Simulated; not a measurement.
# PH3+ (doublet): from Hartree-Fock to the top rungs at distance P1–H2 = 1.559 Å, cc-pVDZ, part 2 of 2

Gaussian basis; cc-pVDZ, core rule «outside noble gas», up to 5 orbitals frozen. Earlier steps stand in the parts before.

## Step 14: CASSCF and NEVPT2, 7 electrons in 7 orbitals

Input file in.yaml:

```yaml
crystal:
  periodic: [false, false, false]
  atoms:
    - {symbol: P, position_ang: [-0.004332, -0.000092, -0.034158]}
    - {symbol: H, position_ang: [1.498422, 0.016058, 0.380512]}
    - {symbol: H, position_ang: [-0.694820, 1.166738, 0.332961]}
    - {symbol: H, position_ang: [-0.670496, -1.179964, 0.336206]}
basis:
  gaussian: {orbitals: cc-pVDZ}
total_charge: 1
magnetization: {spin_polarized: false, initial_magnetization: 1}
correlation: {method: sc_nevpt2, electrons: outside_noble_gas, active_space: {window: {electrons: 7, orbitals: 7}, shells: [{species: H, l: s, shell: 1}, {species: P, l: s, shell: 3}, {species: P, l: p, shell: 3}]}}
```

Started as:

```console
$ dft run in.yaml --threads 1 --pin off --events-out ev --progress --plain --max-ram 2816MiB --backend cpu
```

The program printed:

```text
Functional definition: HF
  name "HF"
  cite "Fock, Z. Phys. 61, 126 (1930) doi:10.1007/BF01340294"
  parent pbe
  exchange = exact_x
  correlation = 0
603 factors; integrals over basis functions are off by at most 1.3e-7 eV
mean field evaluation 1: about -9309.6349 eV, gradient 9.1e0 eV
mean field evaluation 2: about -9309.6545 eV, gradient 9.1e0 eV
mean field evaluation 4: about -9310.1852 eV, gradient 5.9e-1 eV
mean field evaluation 8: about -9310.1900 eV, gradient 2.2e-2 eV
mean field -9310.18997460 eV, -342.1431708930 hartree, gradient 1.2e-6 eV, S^2 0.750000; 0 other end points of the search recorded, 0 dependent functions left out
reference -9310.18997460 eV, -342.1431708930 hartree; 9, 8 occupied and 24, 25 virtual orbitals, 603 factors
state -9311.61700987 eV, -342.1956134719 hartree
state -9311.61700987 eV, -342.1956134719 hartree; corrected -9313.31066422 eV, -342.2578541212 hartree
Total energy: -9313.31066422 eV, -342.2578541212 hartree
Checks for a lower state left out: starts, orbital_swaps
```

Wall time 0.97 s (1 thread of AMD EPYC 7R13, shared host).

From the report: 625 determinants; active occupations 1.98, 1.97, 1.96, 1.00, 0.04, 0.02, 0.02.

## Step 15: Full CI

in.yaml: that of step 14 with these lines changed.

```diff
@@ -11,2 +11,2 @@
 magnetization: {spin_polarized: false, initial_magnetization: 1}
-correlation: {method: sc_nevpt2, electrons: outside_noble_gas, active_space: {window: {electrons: 7, orbitals: 7}, shells: [{species: H, l: s, shell: 1}, {species: P, l: s, shell: 3}, {species: P, l: p, shell: 3}]}}
+correlation: {method: fci, electrons: outside_noble_gas}
```

Started as:

```console
$ dft run in.yaml --threads 2 --pin off --events-out ev --progress --plain --max-ram 16896MiB --backend cuda --devices 0, --max-vram 18GiB
```

The program printed:

```text
Functional definition: HF
  name "HF"
  cite "Fock, Z. Phys. 61, 126 (1930) doi:10.1007/BF01340294"
  parent pbe
  exchange = exact_x
  correlation = 0
603 factors; integrals over basis functions are off by at most 1.3e-7 eV
mean field evaluation 1: about -9309.6349 eV, gradient 9.1e0 eV
mean field evaluation 2: about -9309.6545 eV, gradient 9.1e0 eV
mean field evaluation 4: about -9310.1850 eV, gradient 5.9e-1 eV
mean field evaluation 8: about -9310.1900 eV, gradient 2.2e-2 eV
mean field -9310.18997460 eV, -342.1431708930 hartree, gradient 1.2e-6 eV, S^2 0.750000; 0 other end points of the search recorded, 0 dependent functions left out
mean field evaluation 16: about -9309.6605 eV, gradient 7.3e0 eV
5 core orbitals not correlated: weight in the atoms' cores, before any rotation towards them, 1.000 or more for the frozen orbitals, at most 0.000 for the correlated occupied ones
reference -9310.18997460 eV, -342.1431708930 hartree; 4, 3 occupied and 24, 25 virtual orbitals, 603 factors
state -9313.96219643 eV, -342.2817974885 hartree
Total energy: -9313.96219643 eV, -342.2817974885 hartree
```

Run time: 17 s. Hardware: 1 × H100 (card shared with other runs) with 2 threads of AMD EPYC 7R13, shared host; peak host memory 0.81 GiB.

From the report: 33,540,030 determinants, symmetry A'.

## Step 16: How many determinants matter

Natural occupations of the FCI state about the gap (report; correlated orbitals 1 to 10): 1.964, 1.950, 1.942, 0.989, 0.037, 0.028, 0.026, 0.011, 0.010, 0.009. The count of effectively unpaired electrons, Σ n²(2 − n)², is 1.04; a single determinant of this spin has 1.

## Step 17: All levels against the top one

The yardstick is full CI for this spin, exact in this basis with these frozen cores. Rows without a time are mean-field rows or come out of runs for another level: lower rungs of the coupled-cluster runs, CASSCF and MRCISD of the multireference runs, or the Hartree-Fock search. The times of RCCSD(T), UCCSD(T) include forces.

Differences are taken before rounding.

```tsv
method	energy from the lowest ROHF (kJ/mol)	from FCI (kJ/mol)	time
ROHF	0.0	+364.0	
UHF	-6.5	+357.5	
RMP2	-282.6	+81.3	
UMP2	-283.2	+80.7	
CISD	-340.9	+23.1	0.39 s
RCCSD	-354.5	+9.5	
UCCSD	-354.6	+9.4	
RCCSD(T)	-361.9	+2.1	0.7 s
UCCSD(T)	-361.9	+2.0	0.73 s
BCCD(T)	-361.9	+2.0	0.61 s
RCCSDT	-363.7	+0.2	
UCCSDT	-363.7	+0.2	
RCCSDT(Q)	-363.9	0.0	3.3 s
UCCSDT(Q)	-364.0	0.0	3 s
RCCSDTQ	-364.0	0.0	17 s (GPU)
UCCSDTQ	-364.0	0.0	11 s (GPU)
CASSCF pair	-48.2	+315.8	
NEVPT2 pair	-287.5	+76.4	0.28 s
MRCISD pair	-346.2	+17.8	
MRCISD+Q pair	-364.6	-0.7	0.46 s
CASSCF valence	-137.7	+226.3	
NEVPT2 valence	-301.1	+62.9	0.97 s
MRCISD valence	-353.9	+10.1	
MRCISD+Q valence	-362.9	+1.1	1.4 s
FCI	-364.0	0	17 s (GPU)
```

Some runs used a GPU and others CPU threads alone; cost is compared among the CPU runs only.

Among the levels timed on like hardware, those that no quicker one beats, quickest first: NEVPT2 pair (0.28 s, +76.4 kJ/mol); CISD (0.39 s, +23.1 kJ/mol); MRCISD+Q pair (0.46 s, -0.7 kJ/mol); UCCSDT(Q) (3 s, 0.0 kJ/mol). Runs this short are mostly start-up, so their order is noise.

## Step 18: Results

What follows sums up all 2 parts.

```
                         quantity                                                                                                                 value
          FCI from the ROHF energy                                                                                                            -3.7722 eV
                    RMP2 from FCI                                                                                                          +81.3 kJ/mol
                    UMP2 from FCI                                                                                                          +80.7 kJ/mol
                   RCCSD from FCI                                                                                                           +9.5 kJ/mol
                RCCSD(T) from FCI                                                                                                           +2.1 kJ/mol
                UCCSD(T) from FCI                                                                                                           +2.0 kJ/mol
               RCCSDT(Q) from FCI                                                                                                            0.0 kJ/mol
               UCCSDT(Q) from FCI                                                                                                            0.0 kJ/mol
             NEVPT2 pair from FCI                                                                                                          +76.4 kJ/mol
           MRCISD+Q pair from FCI                                                                                                           -0.7 kJ/mol
          NEVPT2 valence from FCI                                                                                                          +62.9 kJ/mol
levels within 1 kcal/mol (43 meV)  RCCSD(T), UCCSD(T), BCCD(T), RCCSDT, UCCSDT, RCCSDT(Q), UCCSDT(Q), RCCSDTQ, UCCSDTQ, MRCISD+Q pair, MRCISD+Q valence
                    T1 diagnostic                                                                                                                 0.017
   effectively unpaired electrons                                                                                                                  1.04
```

In words: RCCSD(T) misses by +2.1 kJ/mol, 0.6 % of the correlation energy. MRCISD+Q pair falls below full CI: the +Q correction isn't variational, and the cores differ from full CI's. One determinant dominates. Of the multireference levels listed MRCISD+Q pair comes nearest in total energy (-0.7 kJ/mol), which doesn't show that its space is the better one. These misses are within one basis, not against nature; the frozen cores of restricted and unrestricted runs differ, which can shift their rows.

Levels on UHF freeze UHF's core orbitals, full CI those of ROHF, so the U rows can settle a little off it for that reason alone.

With open shells the CI space here admits some higher excitations, so it is larger than plain CISD.
